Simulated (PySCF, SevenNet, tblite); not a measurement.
**Rock-salt KCl, lattice constant a**

Reference value: 6.248 Å (measured, low temperature, not corrected to a static lattice; as tabulated in Doll and Stoll (1997), arXiv:cond-mat/9707218).

Put these levels in order of the lattice constant a that they give for rock-salt KCl, smallest first: GFN1-xTB (tblite), GFN2-xTB (tblite), Hartree–Fock (PySCF), SevenNet-0 (SevenNet).

GFN1-xTB (5.811 Å), GFN2-xTB (6.226 Å), SevenNet-0 (6.372 Å), Hartree–Fock (6.511 Å)

Differences against the reference: GFN1-xTB -6.99 %, GFN2-xTB -0.35 %, SevenNet-0 +1.98 %, Hartree–Fock +4.21 %.

The reference has no zero-point or thermal correction, while the calculations are for a static lattice, so the differences are not the levels' errors alone. A static lattice is as a rule a little smaller than the measured one.  A ± on a computed value is a rough bar: the spread of its extrapolation, a floor set from checks against published values, or a statistical error. GFN2-xTB, GFN1-xTB: the method was fitted mainly to molecules. GFN2-xTB, GFN1-xTB: the run uses a supercell of 128 atoms at the zone centre in place of a k mesh. GFN2-xTB: the result still depends on the supercell's size (at the lattice constant given, the pressure is 0.05 GPa with 128 atoms but 1.5 GPa with 64), so its small difference from the reference may be partly chance. GFN1-xTB: the cell moved over 20 % in volume from its start.

Machine-learned potentials (SevenNet-0) are trained on DFT data, which may include these solids.

Differences are worked out from the printed values.
